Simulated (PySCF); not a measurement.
# Ladder of methods for the equilibrium lattice constant a of zinc-blende GaP

Reference value: 5.439 Å (measured, static lattice: zero-point anharmonic expansion removed; as tabulated in Mejia-Rodriguez and Trickey (2018), arXiv:1807.09216).

Which of these two levels comes closer to the reference? The MP2 run leaves the Ga 3d shell out of the correlation.
(A) Hartree–Fock (PySCF)
(B) MP2 (PySCF)

B, MP2 (PySCF)

| level (code) | value (Å) | error (%) |
|---|---|---|
| PBE (PySCF) | 5.520 ± 0.02 | +1.49 |
| Hartree–Fock (PySCF) | 5.544 ± 0.02 | +1.93 |
| MP2 (PySCF) | 5.493 ± 0.02 | +0.99 |

MP2 (+0.99 %) comes nearer than Hartree–Fock (+1.93 %). PBE lies between them, and its bar overlaps with both of theirs, so its place isn't settled. Every level here misses the reference by more than 0.5 %.

A ± on a computed value is a rough bar: the spread of its extrapolation, a floor set from checks against published values, or a statistical error.

Differences are worked out from the printed values.
